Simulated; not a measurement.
# CH6Si (singlet): correlated methods under varied settings at distance C1–H5 along a hydrogen transfer = 1.469 Å

Aim: run CH6Si (singlet) at one geometry under a spread of methods and options, and see what each costs and gives.

The runs use an electronic-structure code, Gaussian basis; the settings change from run to run.

2 further runs of the same task are left out: 2 that didn't finish.

## 1. What is computed

The geometry derives from fragments relaxed apart (PBE0/def2-TZVP) and kept rigid, so it is no stationary point. A hydrogen atom is moved between rigid fragments.

8 atoms, charge 0, spin multiplicity 1.

Atoms are counted from 1 here; the program's logs count them from 0.

Bond lengths: C1–H2 1.090 Å, C1–H3 1.090 Å, C1–H4 1.090 Å, H5–Si6 1.440 Å, Si6–H7 1.526 Å, Si6–H8 1.526 Å. Angles: H2–C1–H3 109.5°, H2–C1–H4 109.5°, H3–C1–H4 109.5°, H5–Si6–H7 113.7°, H5–Si6–H8 113.7°, H7–Si6–H8 91.2°.

## 2. BCCD(T) on RHF/STO-3G

File in.yaml:

```yaml
crystal:
  periodic: [false, false, false]
  atoms:
    - {symbol: C, position_ang: [-1.932682, 0.038195, -0.000001]}
    - {symbol: H, position_ang: [-2.295888, 1.065495, 0.000000]}
    - {symbol: H, position_ang: [-2.295888, -0.475456, 0.889668]}
    - {symbol: H, position_ang: [-2.295888, -0.475456, -0.889669]}
    - {symbol: H, position_ang: [-0.463682, 0.038195, 0.000000]}
    - {symbol: Si, position_ang: [0.976318, 0.038195, 0.000000]}
    - {symbol: H, position_ang: [1.588498, -0.836090, 1.090013]}
    - {symbol: H, position_ang: [1.588498, -0.836089, -1.090012]}
basis:
  gaussian: {orbitals: STO-3G, point_charges: [{charge: -0.50, position_ang: [6.115, -0.007, 0.533]}]}
magnetization: {spin_polarized: false}
correlation: {method: bccd_t, electrons: all}
```

The run is started by

```
> dft run in.yaml --threads 1 --pin off --events-out ev --progress --plain --max-ram 2393MiB
```

What it wrote:

```text
Functional definition: HF
  name "HF"
  cite "Fock, Z. Phys. 61, 126 (1930) doi:10.1007/BF01340294"
  parent pbe
  exchange = exact_x
  correlation = 0
238 factors; integrals over basis functions are off by at most 2.8e-5 eV
mean field evaluation 1: about -8877.7714 eV, gradient 9.9e0 eV
mean field evaluation 2: about -8877.8313 eV, gradient 9.8e0 eV
mean field evaluation 4: about -8878.3304 eV, gradient 1.1e0 eV
mean field evaluation 8: about -8878.3382 eV, gradient 4.4e-2 eV
mean field evaluation 16: about -8878.2883 eV, gradient 3.3e-1 eV
mean field -8878.33817158 eV, -326.2729098519 hartree, gradient 2.5e-6 eV, S^2 0.000000; 0 other end points of the search recorded, 0 dependent functions left out; unrestricted orbitals would lower it
unrestricted determinant -8879.37012194 eV, -326.3108333282 hartree, S^2 0.8300
reference -8878.33817158 eV, -326.2729098519 hartree; 13, 13 occupied and 7, 7 virtual orbitals, 238 factors
second order -3.31125626 eV of doubles, -0.00000000 eV of singles
cycle   1  -4.10233338 eV  change   -7.9e-1 eV  update   9.7e-2
cycle   2  -4.69203188 eV  change   -5.9e-1 eV  update   5.5e-2
cycle   3  -4.75103018 eV  change   -5.9e-2 eV  update   2.1e-2
cycle   4  -4.75347040 eV  change   -2.4e-3 eV  update   8.7e-3
cycle   5  -4.74959771 eV  change    3.9e-3 eV  update   2.6e-3
cycle   6  -4.74678146 eV  change    2.8e-3 eV  update   1.2e-3
cycle   7  -4.74692248 eV  change   -1.4e-4 eV  update   3.9e-4
cycle   8  -4.74719902 eV  change   -2.8e-4 eV  update   1.6e-4
cycle   9  -4.74710146 eV  change    9.8e-5 eV  update   6.3e-5
cycle  10  -4.74707096 eV  change    3.1e-5 eV  update   1.7e-5
perturbative correction -0.08905850 eV, -0.0032728395 hartree
Total energy: -8883.17430104 eV, -326.4506343313 hartree
```

Run time: 0.72 s. Hardware: 1 thread of Intel Xeon Platinum 8259CL at 2.50GHz, shared host.

From the report: correlation -4.8361 eV; largest double amplitude 0.31.

## 3. MRCISD+Q(relaxed)(2,3)/STO-3G

in.yaml: that of step 2 with these lines changed.

```diff
@@ -12,4 +12,3 @@
 basis:
-  gaussian: {orbitals: STO-3G, point_charges: [{charge: -0.50, position_ang: [6.115, -0.007, 0.533]}]}
-magnetization: {spin_polarized: false}
-correlation: {method: bccd_t, electrons: all}
+  gaussian: {orbitals: STO-3G}
+correlation: {method: fic_mrcisd_q_relaxed, electrons: outside_noble_gas, active_space: {window: {electrons: 2, orbitals: 3}}}
```

The command is unchanged.

What it wrote (excerpt; [...] marks lines left out):

```text
Functional definition: HF
  name "HF"
  cite "Fock, Z. Phys. 61, 126 (1930) doi:10.1007/BF01340294"
  parent pbe
[...]
238 factors; integrals over basis functions are off by at most 2.8e-5 eV
[...]
mean field -8878.32770868 eV, -326.2725253473 hartree, gradient 1.5e-6 eV, S^2 0.000000; 0 other end points of the search recorded, 0 dependent functions left out; unrestricted orbitals would lower it
reference -8878.32770868 eV, -326.2725253473 hartree; 13, 13 occupied and 7, 7 virtual orbitals, 238 factors
state -8879.70329298 eV, -326.3230771378 hartree
contracted CI cycle   1: correlation 0.00000000 eV, 0.0000000000 hartree, residual 1.21e1 eV
contracted CI cycle   2: correlation -3.04980031 eV, -0.1120780943 hartree, residual 2.40e0 eV
contracted CI cycle   3: correlation -3.16878188 eV, -0.1164505862 hartree, residual 6.88e-1 eV
contracted CI cycle   4: correlation -3.18031663 eV, -0.1168744804 hartree, residual 2.85e-1 eV
contracted CI cycle   5: correlation -3.18219032 eV, -0.1169433375 hartree, residual 8.59e-2 eV
contracted CI cycle   6: correlation -3.18237001 eV, -0.1169499409 hartree, residual 2.67e-2 eV
contracted CI cycle   7: correlation -3.18238669 eV, -0.1169505539 hartree, residual 9.33e-3 eV
contracted CI cycle   8: correlation -3.18238967 eV, -0.1169506633 hartree, residual 4.70e-3 eV
contracted CI cycle   9: correlation -3.18239032 eV, -0.1169506870 hartree, residual 1.99e-3 eV
contracted CI cycle  10: correlation -3.18239043 eV, -0.1169506914 hartree, residual 6.63e-4 eV
state -8879.70329298 eV, -326.3230771378 hartree; corrected -8883.12527687 eV, -326.4488327262 hartree
Total energy: -8883.12527687 eV, -326.4488327262 hartree
```

Run time: 1.3 s. Hardware: 1 thread of Intel Xeon Platinum 8259CL at 2.50GHz, shared host.

From the report: 5 determinants; active occupations 1.72, 0.27, 0.00.

## 4. CASSCF(6,4)/6-31G

in.yaml: that of step 3 with these lines changed.

```diff
@@ -12,3 +12,3 @@
 basis:
-  gaussian: {orbitals: STO-3G}
-correlation: {method: fic_mrcisd_q_relaxed, electrons: outside_noble_gas, active_space: {window: {electrons: 2, orbitals: 3}}}
+  gaussian: {orbitals: 6-31G}
+correlation: {active_space: {window: {electrons: 6, orbitals: 4}}}
```

Same command.

What it wrote:

```text
Functional definition: HF
  name "HF"
  cite "Fock, Z. Phys. 61, 126 (1930) doi:10.1007/BF01340294"
  parent pbe
  exchange = exact_x
  correlation = 0
459 factors; integrals over basis functions are off by at most 2.3e-4 eV
mean field evaluation 1: about -8979.9476 eV, gradient 1.6e1 eV
mean field evaluation 2: about -8979.9453 eV, gradient 1.6e1 eV
mean field evaluation 4: about -8980.9050 eV, gradient 2.0e0 eV
mean field evaluation 8: about -8980.9550 eV, gradient 2.1e-4 eV
mean field -8980.95472918 eV, -330.0439987875 hartree, gradient 2.5e-6 eV, S^2 0.000000; 0 other end points of the search recorded, 0 dependent functions left out
reference -8980.95472918 eV, -330.0439987875 hartree; 13, 13 occupied and 21, 21 virtual orbitals, 459 factors
state -8981.92543692 eV, -330.0796716392 hartree
Total energy: -8981.92543692 eV, -330.0796716392 hartree
```

Wall time 1.6 s (1 thread of Intel Xeon Platinum 8259CL at 2.50GHz, shared host).

From the report: 16 determinants; active occupations 2.00, 2.00, 1.79, 0.21.

## 5. MP2 on UHF/6-31G

in.yaml: that of step 4 with these lines changed.

```diff
@@ -13,2 +13,4 @@
   gaussian: {orbitals: 6-31G}
-correlation: {active_space: {window: {electrons: 6, orbitals: 4}}}
+magnetization: {spin_polarized: true, initial_magnetization: 0}
+correlation: {method: mp2, electrons: valence}
+output: {forces: true}
```

Same command.

What it wrote (excerpt; [...] marks lines left out):

```text
Functional definition: HF
  name "HF"
  cite "Fock, Z. Phys. 61, 126 (1930) doi:10.1007/BF01340294"
  parent pbe
[...]
459 factors; integrals over basis functions are off by at most 2.3e-4 eV
[...]
mean field -8981.62562305 eV, -330.0686536827 hartree, gradient 2.0e-6 eV, S^2 0.817691; 5 other end points of the search recorded, 0 dependent functions left out
6 core orbitals not correlated: weight in the atoms' cores, before any rotation towards them, 1.000 or more for the frozen orbitals, at most 0.000 for the correlated occupied ones
reference -8981.62562305 eV, -330.0686536827 hartree; 7, 7 occupied and 21, 21 virtual orbitals, 459 factors
second order -3.75826276 eV of doubles, -0.00000000 eV of singles
[...]
Total energy: -8985.38388581 eV, -330.2067672917 hartree
Atom 0 at    -1.932682     0.038195    -0.000001 Å, force    -0.910791    -0.564987    -0.000000 eV/Å
Atom 1 at    -2.295888     1.065495     0.000000 Å, force     0.650603     0.427020     0.000000 eV/Å
Atom 2 at    -2.295888    -0.475456     0.889668 Å, force     0.375199    -0.199494     0.318054 eV/Å
Atom 3 at    -2.295888    -0.475456    -0.889669 Å, force     0.375199    -0.199494    -0.318054 eV/Å
Atom 4 at    -0.463682     0.038195     0.000000 Å, force    -4.573104     0.599775     0.000000 eV/Å
Atom 5 at     0.976318     0.038195     0.000000 Å, force     4.687675    -0.264607    -0.000000 eV/Å
Atom 6 at     1.588498    -0.836090     1.090013 Å, force    -0.302391     0.100893     0.485933 eV/Å
Atom 7 at     1.588498    -0.836089    -1.090012 Å, force    -0.302391     0.100893    -0.485933 eV/Å
Dipole moment:    -0.334944     0.032523    -0.000000 e Å
```

Wall time 2.2 s (1 thread of Intel Xeon Platinum 8259CL at 2.50GHz, shared host).

From the report: ⟨S²⟩ of the determinant 0.818 (pure singlet: 0.00). The determinant is far from a pure spin state, so its energy mixes those of several spin states (harmless only where they are near-degenerate, as at dissociation).

## 6. All runs side by side

```
                                        level         correlated  functions  energy (eV)    time
BCCD(T) on RHF/STO-3G (beside a point charge)                all         20   -8883.1743  0.72 s
                MRCISD+Q(relaxed)(2,3)/STO-3G  outside noble gas         20   -8883.1253   1.3 s
                            CASSCF(6,4)/6-31G                            34   -8981.9254   1.6 s
                             MP2 on UHF/6-31G            valence         34   -8985.3839   2.2 s
```

## 7. Outcome

| quantity | value |
| --- | --- |
| runs | 4 |
| quickest | BCCD(T) on RHF/STO-3G (beside a point charge), 0.72 s |
| slowest | MP2 on UHF/6-31G, 2.2 s |

In words: Total energies in different bases, with other cores or another treatment of relativity can't be set against each other. MP2 on UHF/6-31G took 3 times as long as BCCD(T) on RHF/STO-3G (beside a point charge); the jobs differ in more than the method.
